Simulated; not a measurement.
# CH2Al (quartet): inputs that go wrong at scale of all distances = 1.984

3 inputs are run for CH2Al (quartet) as typed; the log has to tell whether the result can be used and what must change.

Method: the settings change from run to run; program: unnamed code, Gaussian basis.

13 further runs of the same task are left out: 10 that didn't finish, 3 set aside as unsound or not needed.

## (1) The system

The geometry derives from a PBE0/def2-TZVP stationary point (not a proven minimum). All distances are scaled together.

4 atoms, charge 0, spin multiplicity 4.

Atoms are counted from 1 here; the program's logs count them from 0.

No contacts short enough for the rule that draws bonds.

## (2) Attempt 1

The input, in.yaml:

```yaml
crystal:
  periodic: [false, false, false]
  atoms:
    - {symbol: Al, position_ang: [0.000000, 0.000000, 1.378956]}
    - {symbol: C, position_ang: [0.000000, 0.000000, -2.485484]}
    - {symbol: H, position_ang: [0.000000, 1.817946, -3.648008]}
    - {symbol: H, position_ang: [0.000000, -1.817946, -3.648008]}
basis:
  gaussian: {orbitals: 6-31G}
magnetization: {spin_polarized: false, initial_magnetization: 3}
correlation: {method: fic_mrcisd_q, electrons: all, active_space: {window: {electrons: 5, orbitals: 5}, states: [{multiplicity: 4, irrep: T2g, weights: [1]}]}}
```

Launch:

```
dft run in.yaml --threads 1 --pin off --events-out ev --progress --plain --max-ram 2393MiB
```

The program printed:

```text
Functional definition: HF
  name "HF"
  cite "Fock, Z. Phys. 61, 126 (1930) doi:10.1007/BF01340294"
  parent pbe
  exchange = exact_x
  correlation = 0
547 factors; integrals over basis functions are off by at most 7.8e-8 eV
mean field evaluation 1: about -7629.9917 eV, gradient 6.5e0 eV
mean field evaluation 2: about -7629.9924 eV, gradient 6.5e0 eV
mean field evaluation 4: about -7630.2807 eV, gradient 5.9e0 eV
mean field evaluation 8: about -7630.9459 eV, gradient 1.5e0 eV
mean field evaluation 16: about -7630.9717 eV, gradient 1.7e-2 eV
mean field evaluation 32: about -7631.8997 eV, gradient 1.7e-1 eV
mean field evaluation 64: about -7631.0139 eV, gradient 5.9e-4 eV
mean field evaluation 96: about -7631.0192 eV, gradient 1.2e-1 eV
mean field evaluation 128: about -7631.0620 eV, gradient 1.1e-1 eV
mean field evaluation 160: about -7631.0691 eV, gradient 1.6e-2 eV
mean field evaluation 192: about -7631.7729 eV, gradient 1.3e0 eV
mean field evaluation 224: about -7630.0021 eV, gradient 9.3e0 eV
mean field evaluation 256: about -7631.8999 eV, gradient 1.5e-1 eV
mean field evaluation 288: about -7630.0261 eV, gradient 2.5e0 eV
mean field evaluation 320: about -7631.9007 eV, gradient 6.2e-2 eV
mean field evaluation 352: about -7630.9674 eV, gradient 3.3e-2 eV
mean field -7631.90063624 eV, -280.4671752937 hartree, gradient 3.7e-6 eV, S^2 3.750000; 26 other end points of the search recorded, 0 dependent functions left out
reference -7631.11857684 eV, -280.4384351411 hartree; 12, 9 occupied and 14, 17 virtual orbitals, 547 factors
Error: the irrep T2g is not accepted for these orbitals, which take A1, B1, B2, A2, or 1 to 4
```

Wall time 1 s (1 thread of Intel Xeon 6975P-C, shared host).

**Diagnosis.** The run stopped with an error. The symmetry label isn't in the molecule's group. To mend it, name an irrep that the log lists.

## (3) Attempt 2

The input, in.yaml:

```yaml
crystal:
  periodic: [false, false, false]
  atoms:
    - {symbol: Al, position_ang: [0.000000, 0.000000, 1.378956]}
    - {symbol: C, position_ang: [0.000000, 0.000000, -2.485484]}
    - {symbol: H, position_ang: [0.000000, 1.817946, -3.648008]}
    - {symbol: H, position_ang: [0.000000, -1.817946, -3.648008]}
basis:
  gaussian: {orbitals: "6-31++G**"}
magnetization: {spin_polarized: false, initial_magnetization: 3}
hamiltonian: {xc: r2scan}
correlation: {active_space: {window: {electrons: 5, orbitals: 5}}}
```

Same command.

The program printed:

```text
Error: invalid value for `correlation.active_space`: it starts from restricted Hartree–Fock orbitals; set hamiltonian.xc: hf without magnetization.spin_polarized
```

It took 0.03 s on 1 thread of Intel Xeon 6975P-C, shared host.

What is wrong: The run was refused. An active space is asked on a functional's orbitals. To mend it, start from Hartree-Fock.

## (4) Attempt 3

The input, in.yaml:

```yaml
crystal:
  periodic: [false, false, false]
  atoms:
    - {symbol: Al, position_ang: [0.000000, 0.000000, 1.378956]}
    - {symbol: C, position_ang: [0.000000, 0.000000, -2.485484]}
    - {symbol: H, position_ang: [0.000000, 1.817946, -3.648008]}
    - {symbol: H, position_ang: [0.000000, -1.817946, -3.648008]}
basis:
  gaussian: {orbitals: 6-31G}
magnetization: {spin_polarized: false, initial_magnetization: 3}
correlation: {method: sc_nevpt2, electrons: outside_noble_gas, active_space: {window: {electrons: 3, orbitals: 4}}}
scf: {lower_state_search: full}
frozen_core: true
```

Launched as before.

The program printed:

```text
Error: YAML parse error: error: line 13 column 1: unknown field `frozen_core`, expected one of crystal, accuracy, basis, kpoints, hamiltonian, magnetization, projection, total_charge, correlation, batch, efield, external_charges, scf, relax, neb, saddle, md, ramp, phonons, dielectric, real_time, elastic, magnetic_configurations, gw, evaluate, workflow, output, checkpoint, execution
  --> <input>:13:1
   |
11 | correlation: {method: sc_nevpt2, electrons: outside_noble_gas, ac…
12 | scf: {lower_state_search: full}
13 | frozen_core: true
   | ^ unknown field `frozen_core`, expected one of crystal, accuracy, basis, kpoints, hamiltonian, magnetization, projection, total_charge, correlation, batch, efield, external_charges, scf, relax, neb, saddle, md, ramp, phonons, dielectric, real_time, elastic, magnetic_configurations, gw, evaluate, workflow, output, checkpoint, execution
```

Wall time 0.03 s (1 thread of Intel Xeon 6975P-C, shared host).

What is wrong: The run was refused. The input holds a key that the program doesn't read here. Fix: remove it or spell it as the reference does.

## (5) How the runs ended

| attempt | level | ended | cause | time |
| --- | --- | --- | --- | --- |
| 1 | MRCISD+Q(5,5)/6-31G | stopped by an error | the symmetry label isn't in the molecule's group | 1 s |
| 2 | CASSCF(5,5)/6-31++G** | refused | an active space is asked on a functional's orbitals | 0.03 s |
| 3 | NEVPT2(3,4)/6-31G | refused | the input holds a key that the program doesn't read here | 0.03 s |

1 stopped by an error, 2 refused.
